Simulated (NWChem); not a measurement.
# AlCl (aluminium monochloride) at SVWN5/def2-SVPD

We compute a geometry optimisation of AlCl (aluminium monochloride). 

The calculation is run with NWChem 7.3.0.

2 further runs of the same task are left out: 2 set aside as unsound or not needed.

### 1 The molecule

AlCl has 2 atoms, charge 0, and is taken as a singlet. As SMILES, `[Al][Cl]`. Geometry: the measured bond length. The run starts from this shape.

Bond lengths: Al1–Cl2 2.130 Å.

### 2 A geometry optimisation at SVWN5/def2-SVPD

Contents of alcl.xyz:

```xyz
2

Al     0.000000     0.000000     0.000000
Cl     0.000000     0.000000     2.130113
```

Contents of alcl.nw:

```
START alcl
memory stack 880 mb heap 220 mb global 1100 mb

GEOMETRY units angstroms
   load alcl.xyz
END

BASIS spherical bse
   * library def2-SVPD
END

DFT
   xc slater vwn_5
   grid fine
   convergence energy 1e-08
   maxiter 100
   mulliken
   print low
END

DRIVER
   tight
   maxiter 40
END

TASK dft optimize
TASK dft frequencies
```

Launch:

```sh
nwchem alcl.nw > alcl.out
```

What values should one expect? Wanted: total energy at the end; bond length; harmonic wavenumber; zero-point energy; ideal-gas entropy at 298.15 K.

Computed results:

At SVWN5/def2-SVPD:

```
                                                 quantity             value
                                  total energy at the end     -699.93559 Eh
                                              bond length           2.163 Å
                                      harmonic wavenumber          467 cm⁻¹
                                        zero-point energy        2.8 kJ/mol
ideal-gas entropy at 298.15 K (symmetry number 1 as used)  54.5 cal/(mol K)
```

In words: At the final geometry: Bond lengths: Al1–Cl2 2.163 Å. The one mode is real, so the shape is a minimum at this level. The optimisation took 5 steps and changed the energy by -0.007 eV. Experiment gives 2.130 Å for the bond length (Huber and Herzberg, Constants of Diatomic Molecules), so the computed value is 0.033 Å (1.5 %) too high. Experiment gives 481 cm⁻¹ for the harmonic wavenumber (Huber and Herzberg, Constants of Diatomic Molecules), so the computed value is 14 cm⁻¹ (2.9 %) too low.

**Sources of the measured values.**

Huber and Herzberg, Constants of Diatomic Molecules quotes, for the gas: bond length 2.13011 Å; harmonic wavenumber 481.3 cm⁻¹.

The NWChem run behind this (2 atoms in its input) took 20 s on one thread of Intel Xeon Platinum 8488C (Sapphire Rapids). The host was shared, so the time is rough.
